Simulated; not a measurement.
Litharge PbO, treated with PBE-D3(BJ) (PAW).

Settings: plane-wave cutoff 500 eV, 8×8×8 k mesh, gaussian smearing 0.02 eV, scalar-relativistic PAW data made under PBE.

Computed at the level's own relaxed cell.

Estimate the volume per atom, lattice parameter a and c axis length that the calculation returns.


* **volume per atom**: 20.32 Å³/atom
* **lattice parameter a**: 4.034 Å
* **c axis length**: 4.994 Å

Measured, for comparison: lattice constant a 3.975 Å (room temperature, no zero-point or thermal correction, our sources range from 3.964 to 3.975; as tabulated in Canepa et al. (2012), arXiv:1204.2842); lattice parameter c 5.023 Å (room temperature, no zero-point or thermal correction, our sources range from 4.995 to 5.023; as tabulated in Canepa et al. (2012), arXiv:1204.2842). Computed (rounded) less measured: lattice constant a +1.5 % (+1.5 % to +1.8 % over the range), lattice parameter c -0.6 % (0.0 % to -0.6 % over the range). A static lattice is as a rule a little smaller and stiffer than an uncorrected measurement, which can account for part of the shortfall in c but not for the excess in a.

Note: a distance lies near a switch of the dispersion term, which can move the cell.

Spin–orbit coupling is not included; it can shift volumes and moduli of such heavy elements.

Cost on a shared machine: around 100 core-seconds (rough).
